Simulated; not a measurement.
**How the band gap of ZnGa₂Te₄ (I-4, No. 82; structure not from a measured cell) moves with the method**

The reference, 1.35 eV (measured, temperature not stated, the source names no phase, not corrected to a static lattice; as tabulated in Kim et al. (2020), doi:10.1038/s41597-020-00723-8), is not set against levels without spin–orbit coupling, which matters for this solid.

| level (code) | value (eV) |
|---|---|
| LDA | … |
| PBEsol | 0.95 |
| PBEsol+SOC | 0.67 (indirect) |
| r²SCAN | 1.27 |
| r²SCAN+SOC | 1.00 (indirect) |
| HSE06 | … |
| PBE0 | 2.28 |

Question: Fill in the missing entries.

Answer: 
- LDA, value (eV): 0.91
- HSE06, value (eV): 1.65

Computed values are for a static lattice. Levels without +SOC have no spin–orbit coupling; where heavier elements are present it shifts gaps, mostly down, and can invert bands.  Values are at the PBEsol cell. Cutoffs and k meshes differ between the levels. The program's density-functional and Hartree–Fock values are scalar-relativistic unless marked +SOC, with PAW data made under PBE.
